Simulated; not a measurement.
Data sheet: MgS (DFT)

MgS:
```cif
data_Mg4S4
_chemical_formula_sum 'Mg4 S4'
_space_group_name_H-M_alt 'Fm-3m'
_space_group_IT_number 225
_space_group_name_Hall '-F 4 2 3'
_cell_length_a 5.20511
_cell_length_b 5.20511
_cell_length_c 5.20511
_cell_angle_alpha 90.000
_cell_angle_beta 90.000
_cell_angle_gamma 90.000
loop_
_atom_site_label
_atom_site_type_symbol
_atom_site_symmetry_multiplicity
_atom_site_Wyckoff_symbol
_atom_site_fract_x
_atom_site_fract_y
_atom_site_fract_z
_atom_site_occupancy
Mg1 Mg 4 a 0.00000 0.00000 0.00000 1
S1 S 4 b 0.50000 0.50000 0.50000 1
```
(The calculation used a cell of 2 atoms; values per cell refer to that cell.)

Space group Fm-3m (No. 225), rock salt; conventional cell a = b = c = 5.205 Å, α = β = γ = 90.00°.

Method: plane-wave PAW r²SCAN. The cell and atoms are relaxed at this level. Other levels are named where they apply.

Cell and energy:

```yaml
volume_per_atom: 17.63 Å³
density: 2.65 g/cm³
Formation energy from the elements (no fitted shifts): -1.67 eV/atom
```

Electronic structure:

```yaml
band_gap: 3.47 eV (indirect)
valence_band_maximum: at Γ
conduction_band_minimum: at X (3 equivalent valleys)
smallest_direct_gap_on_the_standard_path: 4.64 eV
electron_effective_mass: 0.30, 0.30, 0.52 mₑ (principal values)
Hole effective mass, band 1 of 3 at the edge: 0.94 along [100], 8.0 along [110], 2.3 along [111] (mₑ)
Hole effective mass, band 2 of 3 at the edge: 0.94 along [100], 0.93 along [110], 2.3 along [111] (mₑ)
Hole effective mass, band 3 of 3 at the edge: 0.28 along [100], 0.22 along [110], 0.21 along [111] (mₑ)
HSE06 gap on the r²SCAN cell: 3.80 eV
```

Mechanics:

```yaml
Bulk modulus (Birch–Murnaghan fit): 79.8 GPa
Pressure derivative B′: 4.0
Elastic constants (relaxed ions, GPa): C11 = 152, C12 = 43.9, C44 = 60.1
mechanical_stability: stable (all eigenvalues of C positive)
hill_bulk_and_shear_moduli: 79.8 and 57.5 GPa
Young's modulus: 139 GPa
Poisson's ratio: 0.21
debye_temperature_from_the_elastic_constants: 588 K
```

Charges:

```yaml
bader_charges: Mg +1.71, S -1.71 e
```

Measured values beside these (the calculation is for a static lattice, so differences also hold thermal and zero-point effects unless the basis says static lattice):

| quantity | measured | r²SCAN | basis and source |
|---|---|---|---|
| a (Å) | 5.188 | 5.205 | static lattice; 0 K; corrected for zero-point motion; as given in Tamar Goldzak, Xiao Wang, Hong-Zhou Ye et al., The Journal of Chemical Physics (2022), arXiv:2208.04865 |
| B₀ (GPa) | 81.0 | 79.8 | static lattice; 0 K; corrected for zero-point motion; as given in Tamar Goldzak, Xiao Wang, Hong-Zhou Ye et al., The Journal of Chemical Physics (2022), arXiv:2208.04865 |
| ΔH_f (eV/atom) | -1.79 | -1.67 | room temperature; 298 K; as given in Yubo Zhang, Daniil A. Kitchaev, Julia Yang et al., npj Computational Materials (2018), doi:10.1038/s41524-018-0065-z |

The cell was relaxed with r²SCAN under the symmetry of its start. The references are the lowest solids computed at this level, not always the standard phases.

Potentials: the earlier of the program's two PAW sets. The files were generated under PBE; for other functionals the program regenerates the frozen cores, and for LDA and PBEsol the local potential too.
